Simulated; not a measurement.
# C₃H₇O₂+: single points with varied inputs, part 2 of 2

Gaussian basis; the settings change from run to run.

### 7 B2PLYP/def2-SVPD

This run has charge +2, multiplicity 2, atoms shaken by 0.03 Å, density fitting with def2-universal-jkfit.

Input file in.yaml:

```yaml
crystal:
  periodic: [false, false, false]
  atoms:
    - {symbol: C, position_ang: [-1.751431, 0.905106, 0.216044]}
    - {symbol: O, position_ang: [-0.864158, -0.121671, -0.244144]}
    - {symbol: C, position_ang: [0.306041, -0.131474, -0.019962]}
    - {symbol: C, position_ang: [1.203273, -1.304830, -0.454258]}
    - {symbol: O, position_ang: [0.895468, 0.897170, 0.581025]}
    - {symbol: H, position_ang: [-1.649958, 1.078736, 1.295230]}
    - {symbol: H, position_ang: [-1.422213, 1.872768, -0.309128]}
    - {symbol: H, position_ang: [-2.737270, 0.684391, -0.099361]}
    - {symbol: H, position_ang: [1.700090, -1.708860, 0.402951]}
    - {symbol: H, position_ang: [1.951512, -0.912852, -1.157849]}
    - {symbol: H, position_ang: [0.588861, -2.022310, -0.972190]}
    - {symbol: H, position_ang: [1.772915, 0.837622, 0.733238]}
basis:
  gaussian: {orbitals: def2-SVPD, fitting: {mean_field: def2-universal-jkfit}}
total_charge: 2
magnetization: {spin_polarized: true, initial_magnetization: 1}
hamiltonian: {xc: {name: B2PLYP}}
```

Command:

```bash
> dft run in.yaml --threads 2 --pin off --events-out ev --progress --plain --max-ram 32768MiB --backend cpu
```

The program printed (excerpt; [...] marks lines left out):

```text
Functional definition: B2PLYP
  name "B2PLYP"
  cite "Grimme, J. Chem. Phys. 124, 034108 (2006) doi:10.1063/1.2148954"
  cite "Becke, Phys. Rev. A 38, 3098 (1988) doi:10.1103/PhysRevA.38.3098"
  cite "Lee, Yang & Parr, Phys. Rev. B 37, 785 (1988) doi:10.1103/PhysRevB.37.785"
[...]
505 factors; integrals over basis functions are off by at most 2.6e-1 eV
[...]
mean field -7274.29463847 eV, -267.3253972699 hartree, gradient 7.2e-6 eV, S^2 0.767034; 6 other end points of the search recorded, 0 dependent functions left out
5 core orbitals not correlated: weight in the atoms' cores, before any rotation towards them, 1.000 or more for the frozen orbitals, at most 0.000 for the correlated occupied ones
reference -7274.29480602 eV, -267.3254034270 hartree; 15, 14 occupied and 142, 143 virtual orbitals, 505 factors
second order -26.24620691 eV of doubles, -0.00000000 eV of singles
Total energy: -7281.38128188 eV, -267.5858266117 hartree
```

Run time: 14 s. Hardware: 2 threads, shared host.

⟨S²⟩ 0.767.

### 8 RPA/6-31G*

Options: atoms shaken by 0.08 Å, a point charge of -1.00 e beside it, the search for lower states set to off.

Input file in.yaml:

```yaml
crystal:
  periodic: [false, false, false]
  atoms:
    - {symbol: C, position_ang: [-1.732303, 0.840169, 0.185042]}
    - {symbol: O, position_ang: [-0.846899, -0.328058, -0.115624]}
    - {symbol: C, position_ang: [0.251666, -0.238349, -0.054421]}
    - {symbol: C, position_ang: [1.195344, -1.284566, -0.331801]}
    - {symbol: O, position_ang: [0.888876, 0.900921, 0.499143]}
    - {symbol: H, position_ang: [-1.665368, 1.066446, 1.357798]}
    - {symbol: H, position_ang: [-1.416506, 1.811382, -0.326079]}
    - {symbol: H, position_ang: [-2.727568, 0.639238, -0.161231]}
    - {symbol: H, position_ang: [1.672193, -1.699988, 0.180377]}
    - {symbol: H, position_ang: [2.095850, -0.834637, -1.248769]}
    - {symbol: H, position_ang: [0.615973, -1.987010, -1.007240]}
    - {symbol: H, position_ang: [1.806596, 0.779511, 0.741015]}
basis:
  gaussian: {orbitals: "6-31G*", point_charges: [{charge: -1.00, position_ang: [5.376, -0.750, 0.954]}]}
total_charge: 1
hamiltonian: {xc: {name: HF}}
correlation: {method: rpa}
scf: {lower_state_search: off}
```

The command is unchanged.

The program printed (excerpt; [...] marks lines left out):

```text
Functional definition: HF
  name "HF"
  cite "Fock, Z. Phys. 61, 126 (1930) doi:10.1007/BF01340294"
  parent pbe
[...]
908 factors; integrals over basis functions are off by at most 1.2e-3 eV
[...]
mean field -7267.27309492 eV, -267.0673603036 hartree, gradient 2.8e-6 eV, S^2 0.000000; 0 other end points of the search recorded, 0 dependent functions left out
5 core orbitals not correlated: weight in the atoms' cores, before any rotation towards them, 1.000 or more for the frozen orbitals, at most 0.000 for the correlated occupied ones
reference -7267.27309492 eV, -267.0673603036 hartree; 15, 15 occupied and 69, 69 virtual orbitals, 908 factors
Total energy: -7289.36893723 eV, -267.8793675315 hartree
Checks for a lower state left out: stability, starts, cluster_reference, orbital_swaps, neighbouring_geometries, increment
```

Run time: 0.75 s. Hardware: 2 threads, shared host.

### 9 r2SCANh/aug-cc-pVTZ

This run has charge +2, multiplicity 2, restricted open-shell orbitals, atoms shaken by 0.15 Å, density fitting with def2-universal-jkfit, finite nuclei, the search for lower states set to full.

Input file in.yaml:

```yaml
crystal:
  periodic: [false, false, false]
  atoms:
    - {symbol: C, position_ang: [-1.701607, 0.960202, 0.291047]}
    - {symbol: O, position_ang: [-0.744739, 0.019693, -0.324605]}
    - {symbol: C, position_ang: [0.428402, -0.249117, -0.091255]}
    - {symbol: C, position_ang: [1.142385, -1.225105, -0.480366]}
    - {symbol: O, position_ang: [0.668449, 0.804103, 0.651007]}
    - {symbol: H, position_ang: [-1.566383, 1.346560, 1.240251]}
    - {symbol: H, position_ang: [-1.484869, 2.182395, -0.379822]}
    - {symbol: H, position_ang: [-2.683291, 0.618332, -0.018830]}
    - {symbol: H, position_ang: [1.686890, -1.626230, 0.697316]}
    - {symbol: H, position_ang: [1.749327, -0.843248, -0.857653]}
    - {symbol: H, position_ang: [0.797576, -1.963871, -1.066596]}
    - {symbol: H, position_ang: [1.886851, 0.875816, 0.303340]}
basis:
  gaussian: {orbitals: aug-cc-pVTZ, fitting: {mean_field: def2-universal-jkfit}, nuclear_model: gaussian}
total_charge: 2
magnetization: {spin_polarized: false, initial_magnetization: 1}
hamiltonian: {xc: {name: r2SCANh}}
scf: {lower_state_search: full}
output: {forces: true}
```

Command:

```bash
> dft run in.yaml --threads 2 --pin off --events-out ev --progress --plain --max-ram 32768MiB --backend cuda --devices 0, --max-vram 18GiB
```

The program printed (excerpt; [...] marks lines left out):

```text
Functional definition: r2SCANh
  name "r2SCANh"
  cite "Bursch, Neugebauer, Ehlert & Grimme, J. Chem. Phys. 156, 134105 (2022) doi:10.1063/5.0086040"
  cite "Furness, Kaplan, Ning, Perdew & Sun, J. Phys. Chem. Lett. 11, 8208 (2020) doi:10.1021/acs.jpclett.0c02405"
  cite "Furness, Kaplan, Ning, Perdew & Sun, J. Phys. Chem. Lett. 11, 9248 (2020) doi:10.1021/acs.jpclett.0c03077"
  parent r2scan
[...]
505 factors; integrals over basis functions are off by at most 1.1e0 eV
[...]
mean field -7285.99329342 eV, -267.7553149095 hartree, gradient 6.3e-5 eV, S^2 0.750000; 10 other end points of the search recorded, 0 dependent functions left out
[...]
reference -7285.99330720 eV, -267.7553154161 hartree; 20, 19 occupied and 371, 372 virtual orbitals, 505 factors
Total energy: -7285.99330720 eV, -267.7553154161 hartree
[...]
Atom 2 at     0.428402    -0.249117    -0.091255 Å, force    -3.496454     7.186709     5.863761 eV/Å
Atom 3 at     1.142385    -1.225105    -0.480366 Å, force    -8.874717   -13.937085    12.601438 eV/Å
Atom 4 at     0.668449     0.804103     0.651007 Å, force    10.364336     0.118259    -1.489793 eV/Å
Atom 5 at    -1.566383     1.346560     1.240251 Å, force     0.922927     0.111135     2.373700 eV/Å
Atom 6 at    -1.484869     2.182395    -0.379822 Å, force    -0.589435    -2.374727     0.748250 eV/Å
Atom 7 at    -2.683291     0.618332    -0.018830 Å, force    -0.206380     0.140140    -0.532581 eV/Å
Atom 8 at     1.686890    -1.626230     0.697316 Å, force    -1.418519     0.672829    -3.449291 eV/Å
Atom 9 at     1.749327    -0.843248    -0.857653 Å, force    18.199947     9.562304   -10.556330 eV/Å
Atom 10 at     0.797576    -1.963871    -1.066596 Å, force    -1.687158    -2.716102    -1.677375 eV/Å
Atom 11 at     1.886851     0.875816     0.303340 Å, force    -4.213648     0.887676     2.496083 eV/Å
Dipole moment:     0.039965     0.331584    -0.007818 e Å
```

Run time: 37 s. Hardware: 1 × H100 (card shared with other runs) with 2 threads, shared host; peak host memory 1 GiB.

Largest force 23.111 eV/Å.

### 10 PBE/def2-SVP

Options: atoms shaken by 0.03 Å, a point charge of -1.00 e beside it, D3(BJ) with three-body dispersion.

Input file in.yaml:

```yaml
crystal:
  periodic: [false, false, false]
  atoms:
    - {symbol: C, position_ang: [-1.734156, 1.020364, 0.215262]}
    - {symbol: O, position_ang: [-0.862865, -0.119442, -0.278820]}
    - {symbol: C, position_ang: [0.381985, -0.190015, -0.011462]}
    - {symbol: C, position_ang: [1.174579, -1.232356, -0.490757]}
    - {symbol: O, position_ang: [0.874098, 0.888641, 0.592983]}
    - {symbol: H, position_ang: [-1.723786, 0.967257, 1.288681]}
    - {symbol: H, position_ang: [-1.387822, 1.808704, -0.311805]}
    - {symbol: H, position_ang: [-2.773972, 0.641957, -0.072456]}
    - {symbol: H, position_ang: [1.698027, -1.739082, 0.360022]}
    - {symbol: H, position_ang: [1.942758, -0.917545, -1.196115]}
    - {symbol: H, position_ang: [0.562361, -1.971881, -0.923286]}
    - {symbol: H, position_ang: [1.848255, 0.826888, 0.753761]}
basis:
  gaussian: {orbitals: def2-SVP, point_charges: [{charge: -1.00, position_ang: [5.472, 0.670, -0.016]}]}
total_charge: 1
hamiltonian: {xc: {name: PBE}, dispersion: d3bjatm}
```

Command:

```bash
> dft run in.yaml --threads 2 --pin off --events-out ev --progress --plain --max-ram 32768MiB --backend cpu
```

The program printed:

```text
Functional definition: PBE
  name "PBE"
  cite "Perdew, Burke & Ernzerhof, Phys. Rev. Lett. 77, 3865 (1996) doi:10.1103/PhysRevLett.77.3865"
  parent pbe
  parameter kappa = 0.804
  parameter beta = 0.06672455060314922
  exchange = pbe_x(kappa = kappa, mu = beta*pi^2/3)
  correlation = pbe_c(beta = beta)
1166 factors; their error is unknown
mean field evaluation 1: about -7284.9274 eV, gradient 8.6e1 eV
mean field evaluation 2: about -7267.0905 eV, gradient 1.3e2 eV
mean field evaluation 4: about -7300.5045 eV, gradient 7.1e0 eV
mean field evaluation 8: about -7300.6012 eV, gradient 1.5e-1 eV
mean field evaluation 16: about -7300.5529 eV, gradient 1.9e-4 eV
mean field -7300.55293808 eV, -268.2903719819 hartree, gradient 7.5e-5 eV, S^2 0.000000; 0 other end points of the search recorded, 0 dependent functions left out
reference -7300.55297180 eV, -268.2903732211 hartree; 20, 20 occupied and 85, 85 virtual orbitals, 1166 factors
Total energy: -7300.74963590 eV, -268.2976004935 hartree
```

Wall time 1.2 s (2 threads, shared host).

### 11 All runs side by side

```tsv
level	charge	multiplicity	geometry	functions	energy (eV)	time
BLYP/6-31G	1	1	relaxed	59	-7307.536	0.4 s
LC-wPBE/cc-pVTZ-DK	1	1	relaxed	248	-7314.573	3.6 s
RPA/def2-TZVP	1	1	relaxed	197	-7303.073	3.7 s
RPA/aug-pcseg-2	1	1	relaxed, point charge	391	-7313.464	32 s
LC-wPBE/6-31G*	2	2	relaxed	89	-7289.365	7 s
B2PLYP/def2-SVPD	2	2	shaken	162	-7281.381	14 s
RPA/6-31G*	1	1	shaken, point charge	89	-7289.369	0.75 s
r2SCANh/aug-cc-pVTZ	2	2	shaken	391	-7285.993	37 s
PBE/def2-SVP	1	1	shaken, point charge	105	-7300.750	1.2 s
```

### 12 Summary of results

This closing draws on all 2 parts.

| quantity | value |
| --- | --- |
| runs | 9 |
| quickest | BLYP/6-31G, 0.4 s |
| slowest | r2SCANh/aug-cc-pVTZ, 37 s |
| spread of total energies, same state and geometry | 11.5 eV |

Run time spans a factor of 91, from BLYP/6-31G to r2SCANh/aug-cc-pVTZ. The jobs differ in tasks and options as well as level. At the PBE0-D4/def2-TZVP geometry and in the same state, runs without warnings or point charges leave forces up to 2.34 eV/Å (BLYP/6-31G).

Hardware for the timed runs behind this: 2 threads (processor not recorded), plus one NVIDIA H100 GPU for 2 of the runs. Some GPUs were shared with other jobs. The program was a development build.
